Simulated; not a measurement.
# MgPH2 (quartet): wB97M-V, B2PLYP over vertical spin and charge gaps, def2-QZVPP

How well do these functionals follow the top wave-function level for MgPH2 (quartet) over vertical spin and charge gaps?

The runs use an electronic-structure code, Gaussian basis; def2-QZVPP, all electrons in the functionals, frozen cores in the correlation of double hybrids and RPA.

The runs, in order: wB97M-V, B2PLYP, at charge 0, quartet; charge 0, doublet; charge 0, sextet; charge 1, triplet; charge 1, quintet.

## (1) The system

The geometry is a PBE0/def2-TZVP stationary point (not a proven minimum).

4 atoms, charge 0, spin multiplicity 4.

Atoms are counted from 1 here; the program's logs count them from 0.

Bond lengths: P1–Mg2 2.691 Å, P1–H3 1.421 Å, Mg2–H4 1.802 Å. Angles: Mg2–P1–H3 110.3°, P1–Mg2–H4 62.9°.

No dispersion term is added; wB97M-V holds VV10 nonlocal correlation.

The geometry shown and the zero of energy belong to the point charge 0, quartet. The yardstick, UCCSD(T), and other wave-function levels (R restricted, U unrestricted, valence and pair active spaces) come from earlier runs.

## (2) wB97M-V, charge 0, quartet

File in.yaml:

```yaml
crystal:
  periodic: [false, false, false]
  atoms:
    - {symbol: P, position_ang: [0.000000, 0.077819, 1.164095]}
    - {symbol: Mg, position_ang: [0.000000, 0.017370, -1.525734]}
    - {symbol: H, position_ang: [0.000000, -1.243014, 1.686975]}
    - {symbol: H, position_ang: [0.000000, -1.567191, -0.668494]}
basis:
  gaussian: {orbitals: "def2-QZVPP.json"}
magnetization: {spin_polarized: true, initial_magnetization: 3}
hamiltonian: {xc: {name: wB97M-V}}
output: {orbitals: {seedname: orbitals}}
```

Launch:

```console
$ dft run in.yaml --threads 1 --pin off --events-out ev --progress --plain --max-ram 2393MiB
```

Standard output:

```text
Functional definition: wB97M-V
  name "wB97M-V"
  cite "Mardirossian & Head-Gordon, J. Chem. Phys. 144, 214110 (2016) doi:10.1063/1.4952647"
  cite "Becke, J. Chem. Phys. 107, 8554 (1997) doi:10.1063/1.475007"
  cite "Vydrov & Van Voorhis, J. Chem. Phys. 133, 244103 (2010) doi:10.1063/1.3521275"
  # Of w^i u^j: cxij and so on, Table III.
  parameter omega = 0.3/bohr
  parameter cx = 0.15
  parameter cx01 = 1.007
  parameter cx10 = 0.259
  parameter css00 = 0.443
  parameter css04 = -1.437
  parameter css10 = -4.535
  parameter css20 = -3.390
  parameter css43 = 4.278
  parameter cos00 = 1.000
  parameter cos10 = 1.358
  parameter cos20 = 2.924
  parameter cos21 = -8.812
  parameter cos60 = -1.390
  parameter cos61 = 9.142
  parameter b = 6.0
  parameter c = 0.01
  gx(w, u) = 1 - cx + cx01*u + cx10*w
  gss(w, u) = css00 + css04*u^4 + css10*w + css20*w^2 + css43*w^4*u^3
  gos(w, u) = cos00 + cos10*w + (cos20 + cos21*u)*w^2 + (cos60 + cos61*u)*w^6
  exchange = spin_sum(e_x_unif_sr(omega)*gx(b97_w, b97_u_x)) + cx*exact_x_sr(omega) + exact_x_lr(omega)
  correlation = spin_sum(e_c_pw_mod_same_spin*gss(b97_w, b97_u_same))
      + integral(e_c_pw_mod_opposite_spin*gos(b97_w_opposite, b97_u_opposite)) + vv10(b, c)
846 factors; their error is unknown
212 factors; integrals over basis functions are off by at most 4.0e-5 eV
mean field evaluation 1: about -14761.0743 eV, gradient 7.5e0 eV
mean field evaluation 2: about -14761.5812 eV, gradient 3.1e0 eV
mean field evaluation 4: about -14761.6705 eV, gradient 3.6e-1 eV
mean field evaluation 8: about -14761.7089 eV, gradient 8.5e-2 eV
mean field evaluation 16: about -14761.7090 eV, gradient 5.4e-4 eV
mean field -14761.70902872 eV, -542.4828009597 hartree, gradient 6.4e-5 eV, S^2 3.758256; 0 other end points of the search recorded, 0 dependent functions left out
reference -14761.70907575 eV, -542.4828026880 hartree; 16, 13 occupied and 177, 180 virtual orbitals, 846 factors
Total energy: -14761.70907575 eV, -542.4828026880 hartree
```

It took 19 s on 1 thread of Arm Neoverse V2, shared host; peak memory 0.55 GiB.

From the report: ⟨S²⟩ of the determinant 3.758 (pure quartet: 3.75).

## (3) wB97M-V, charge 0, doublet

in.yaml, as its differences from that of step 2:

```diff
@@ -9,3 +9,3 @@
   gaussian: {orbitals: "def2-QZVPP.json"}
-magnetization: {spin_polarized: true, initial_magnetization: 3}
+magnetization: {spin_polarized: true, initial_magnetization: 1}
 hamiltonian: {xc: {name: wB97M-V}}
```

Same command.

Standard output:

```text
Functional definition: wB97M-V
  name "wB97M-V"
  cite "Mardirossian & Head-Gordon, J. Chem. Phys. 144, 214110 (2016) doi:10.1063/1.4952647"
  cite "Becke, J. Chem. Phys. 107, 8554 (1997) doi:10.1063/1.475007"
  cite "Vydrov & Van Voorhis, J. Chem. Phys. 133, 244103 (2010) doi:10.1063/1.3521275"
  # Of w^i u^j: cxij and so on, Table III.
  parameter omega = 0.3/bohr
  parameter cx = 0.15
  parameter cx01 = 1.007
  parameter cx10 = 0.259
  parameter css00 = 0.443
  parameter css04 = -1.437
  parameter css10 = -4.535
  parameter css20 = -3.390
  parameter css43 = 4.278
  parameter cos00 = 1.000
  parameter cos10 = 1.358
  parameter cos20 = 2.924
  parameter cos21 = -8.812
  parameter cos60 = -1.390
  parameter cos61 = 9.142
  parameter b = 6.0
  parameter c = 0.01
  gx(w, u) = 1 - cx + cx01*u + cx10*w
  gss(w, u) = css00 + css04*u^4 + css10*w + css20*w^2 + css43*w^4*u^3
  gos(w, u) = cos00 + cos10*w + (cos20 + cos21*u)*w^2 + (cos60 + cos61*u)*w^6
  exchange = spin_sum(e_x_unif_sr(omega)*gx(b97_w, b97_u_x)) + cx*exact_x_sr(omega) + exact_x_lr(omega)
  correlation = spin_sum(e_c_pw_mod_same_spin*gss(b97_w, b97_u_same))
      + integral(e_c_pw_mod_opposite_spin*gos(b97_w_opposite, b97_u_opposite)) + vv10(b, c)
846 factors; their error is unknown
212 factors; integrals over basis functions are off by at most 4.0e-5 eV
mean field evaluation 1: about -14758.7211 eV, gradient 1.5e1 eV
mean field evaluation 2: about -14759.6465 eV, gradient 1.5e1 eV
mean field evaluation 4: about -14761.0900 eV, gradient 5.8e-1 eV
mean field evaluation 8: about -14761.1049 eV, gradient 8.9e-2 eV
mean field evaluation 16: about -14761.1713 eV, gradient 2.1e0 eV
mean field evaluation 32: about -14761.4917 eV, gradient 4.6e-5 eV
mean field evaluation 64: about -14761.0205 eV, gradient 5.1e0 eV
mean field evaluation 96: about -14761.4077 eV, gradient 2.8e-3 eV
mean field -14761.58872094 eV, -542.4783797302 hartree, gradient 2.5e-6 eV, S^2 1.751909; 17 other end points of the search recorded, 0 dependent functions left out
reference -14761.58876832 eV, -542.4783814717 hartree; 15, 14 occupied and 178, 179 virtual orbitals, 846 factors
Total energy: -14761.58876832 eV, -542.4783814717 hartree
```

It took 2.6 min on 1 thread of Arm Neoverse V2, shared host; peak memory 0.72 GiB.

From the report: ⟨S²⟩ of the determinant 1.752 (pure doublet: 0.75). The determinant is far from a pure spin state, so its energy mixes those of several spin states (harmless only where they are near-degenerate, as at dissociation).

From charge 0, quartet: +2.8 kcal/mol.

## (4) wB97M-V, charge 0, sextet

in.yaml, as its differences from that of step 3:

```diff
@@ -9,3 +9,3 @@
   gaussian: {orbitals: "def2-QZVPP.json"}
-magnetization: {spin_polarized: true, initial_magnetization: 1}
+magnetization: {spin_polarized: true, initial_magnetization: 5}
 hamiltonian: {xc: {name: wB97M-V}}
```

Launched as before.

Standard output:

```text
Functional definition: wB97M-V
  name "wB97M-V"
  cite "Mardirossian & Head-Gordon, J. Chem. Phys. 144, 214110 (2016) doi:10.1063/1.4952647"
  cite "Becke, J. Chem. Phys. 107, 8554 (1997) doi:10.1063/1.475007"
  cite "Vydrov & Van Voorhis, J. Chem. Phys. 133, 244103 (2010) doi:10.1063/1.3521275"
  # Of w^i u^j: cxij and so on, Table III.
  parameter omega = 0.3/bohr
  parameter cx = 0.15
  parameter cx01 = 1.007
  parameter cx10 = 0.259
  parameter css00 = 0.443
  parameter css04 = -1.437
  parameter css10 = -4.535
  parameter css20 = -3.390
  parameter css43 = 4.278
  parameter cos00 = 1.000
  parameter cos10 = 1.358
  parameter cos20 = 2.924
  parameter cos21 = -8.812
  parameter cos60 = -1.390
  parameter cos61 = 9.142
  parameter b = 6.0
  parameter c = 0.01
  gx(w, u) = 1 - cx + cx01*u + cx10*w
  gss(w, u) = css00 + css04*u^4 + css10*w + css20*w^2 + css43*w^4*u^3
  gos(w, u) = cos00 + cos10*w + (cos20 + cos21*u)*w^2 + (cos60 + cos61*u)*w^6
  exchange = spin_sum(e_x_unif_sr(omega)*gx(b97_w, b97_u_x)) + cx*exact_x_sr(omega) + exact_x_lr(omega)
  correlation = spin_sum(e_c_pw_mod_same_spin*gss(b97_w, b97_u_same))
      + integral(e_c_pw_mod_opposite_spin*gos(b97_w_opposite, b97_u_opposite)) + vv10(b, c)
846 factors; their error is unknown
212 factors; integrals over basis functions are off by at most 4.0e-5 eV
mean field evaluation 1: about -14754.2182 eV, gradient 9.5e0 eV
mean field evaluation 2: about -14754.8746 eV, gradient 4.9e0 eV
mean field evaluation 4: about -14755.0690 eV, gradient 6.2e-1 eV
mean field evaluation 8: about -14755.1822 eV, gradient 4.0e-1 eV
mean field evaluation 16: about -14755.3312 eV, gradient 3.4e-2 eV
mean field evaluation 32: about -14755.0724 eV, gradient 1.2e0 eV
mean field -14756.03089625 eV, -542.2741334401 hartree, gradient 1.7e-5 eV, S^2 8.753271; 4 other end points of the search recorded, 0 dependent functions left out
reference -14756.03094087 eV, -542.2741350800 hartree; 17, 12 occupied and 176, 181 virtual orbitals, 846 factors
Total energy: -14756.03094087 eV, -542.2741350800 hartree
```

Run time: 85 s. Hardware: 1 thread of Arm Neoverse V2, shared host; peak memory 0.66 GiB.

From the report: ⟨S²⟩ of the determinant 8.753 (pure sextet: 8.75).

From charge 0, quartet: +130.9 kcal/mol.

## (5) wB97M-V, charge 1, triplet

in.yaml, as its differences from that of step 4:

```diff
@@ -9,3 +9,4 @@
   gaussian: {orbitals: "def2-QZVPP.json"}
-magnetization: {spin_polarized: true, initial_magnetization: 5}
+total_charge: 1
+magnetization: {spin_polarized: true, initial_magnetization: 2}
 hamiltonian: {xc: {name: wB97M-V}}
```

The command is unchanged.

Standard output:

```text
Functional definition: wB97M-V
  name "wB97M-V"
  cite "Mardirossian & Head-Gordon, J. Chem. Phys. 144, 214110 (2016) doi:10.1063/1.4952647"
  cite "Becke, J. Chem. Phys. 107, 8554 (1997) doi:10.1063/1.475007"
  cite "Vydrov & Van Voorhis, J. Chem. Phys. 133, 244103 (2010) doi:10.1063/1.3521275"
  # Of w^i u^j: cxij and so on, Table III.
  parameter omega = 0.3/bohr
  parameter cx = 0.15
  parameter cx01 = 1.007
  parameter cx10 = 0.259
  parameter css00 = 0.443
  parameter css04 = -1.437
  parameter css10 = -4.535
  parameter css20 = -3.390
  parameter css43 = 4.278
  parameter cos00 = 1.000
  parameter cos10 = 1.358
  parameter cos20 = 2.924
  parameter cos21 = -8.812
  parameter cos60 = -1.390
  parameter cos61 = 9.142
  parameter b = 6.0
  parameter c = 0.01
  gx(w, u) = 1 - cx + cx01*u + cx10*w
  gss(w, u) = css00 + css04*u^4 + css10*w + css20*w^2 + css43*w^4*u^3
  gos(w, u) = cos00 + cos10*w + (cos20 + cos21*u)*w^2 + (cos60 + cos61*u)*w^6
  exchange = spin_sum(e_x_unif_sr(omega)*gx(b97_w, b97_u_x)) + cx*exact_x_sr(omega) + exact_x_lr(omega)
  correlation = spin_sum(e_c_pw_mod_same_spin*gss(b97_w, b97_u_same))
      + integral(e_c_pw_mod_opposite_spin*gos(b97_w_opposite, b97_u_opposite)) + vv10(b, c)
846 factors; their error is unknown
212 factors; integrals over basis functions are off by at most 4.0e-5 eV
mean field evaluation 1: about -14752.8780 eV, gradient 1.7e1 eV
mean field evaluation 2: about -14754.5512 eV, gradient 9.9e0 eV
mean field evaluation 4: about -14754.9585 eV, gradient 5.4e-1 eV
mean field evaluation 8: about -14754.9690 eV, gradient 4.1e-2 eV
mean field evaluation 16: about -14755.0020 eV, gradient 1.5e-3 eV
mean field -14755.00197782 eV, -542.2363213852 hartree, gradient 6.7e-5 eV, S^2 2.008955; 2 other end points of the search recorded, 0 dependent functions left out
reference -14755.00202989 eV, -542.2363232990 hartree; 15, 13 occupied and 178, 180 virtual orbitals, 846 factors
Total energy: -14755.00202989 eV, -542.2363232990 hartree
```

It took 24 s on 1 thread of Arm Neoverse V2, shared host; peak memory 0.55 GiB.

From the report: ⟨S²⟩ of the determinant 2.009 (pure triplet: 2.00).

From charge 0, quartet: +154.7 kcal/mol.

## (6) wB97M-V, charge 1, quintet

in.yaml, as its differences from that of step 5:

```diff
@@ -10,3 +10,3 @@
 total_charge: 1
-magnetization: {spin_polarized: true, initial_magnetization: 2}
+magnetization: {spin_polarized: true, initial_magnetization: 4}
 hamiltonian: {xc: {name: wB97M-V}}
```

Launched as before.

Standard output:

```text
Functional definition: wB97M-V
  name "wB97M-V"
  cite "Mardirossian & Head-Gordon, J. Chem. Phys. 144, 214110 (2016) doi:10.1063/1.4952647"
  cite "Becke, J. Chem. Phys. 107, 8554 (1997) doi:10.1063/1.475007"
  cite "Vydrov & Van Voorhis, J. Chem. Phys. 133, 244103 (2010) doi:10.1063/1.3521275"
  # Of w^i u^j: cxij and so on, Table III.
  parameter omega = 0.3/bohr
  parameter cx = 0.15
  parameter cx01 = 1.007
  parameter cx10 = 0.259
  parameter css00 = 0.443
  parameter css04 = -1.437
  parameter css10 = -4.535
  parameter css20 = -3.390
  parameter css43 = 4.278
  parameter cos00 = 1.000
  parameter cos10 = 1.358
  parameter cos20 = 2.924
  parameter cos21 = -8.812
  parameter cos60 = -1.390
  parameter cos61 = 9.142
  parameter b = 6.0
  parameter c = 0.01
  gx(w, u) = 1 - cx + cx01*u + cx10*w
  gss(w, u) = css00 + css04*u^4 + css10*w + css20*w^2 + css43*w^4*u^3
  gos(w, u) = cos00 + cos10*w + (cos20 + cos21*u)*w^2 + (cos60 + cos61*u)*w^6
  exchange = spin_sum(e_x_unif_sr(omega)*gx(b97_w, b97_u_x)) + cx*exact_x_sr(omega) + exact_x_lr(omega)
  correlation = spin_sum(e_c_pw_mod_same_spin*gss(b97_w, b97_u_same))
      + integral(e_c_pw_mod_opposite_spin*gos(b97_w_opposite, b97_u_opposite)) + vv10(b, c)
846 factors; their error is unknown
212 factors; integrals over basis functions are off by at most 4.0e-5 eV
mean field evaluation 1: about -14750.3459 eV, gradient 1.3e1 eV
mean field evaluation 2: about -14751.4826 eV, gradient 6.7e0 eV
mean field evaluation 4: about -14751.6978 eV, gradient 6.7e-1 eV
mean field evaluation 8: about -14751.7318 eV, gradient 1.4e-1 eV
mean field evaluation 16: about -14751.7671 eV, gradient 8.0e-4 eV
mean field -14751.76712843 eV, -542.1174428627 hartree, gradient 8.2e-5 eV, S^2 6.003325; 2 other end points of the search recorded, 0 dependent functions left out
reference -14751.76717769 eV, -542.1174446732 hartree; 16, 12 occupied and 177, 181 virtual orbitals, 846 factors
Total energy: -14751.76717769 eV, -542.1174446732 hartree
```

Wall time 22 s (1 thread of Arm Neoverse V2, shared host); peak memory 0.55 GiB.

From the report: ⟨S²⟩ of the determinant 6.003 (pure quintet: 6.00).

From charge 0, quartet: +229.3 kcal/mol.

(Continued in part 2 of 2.)
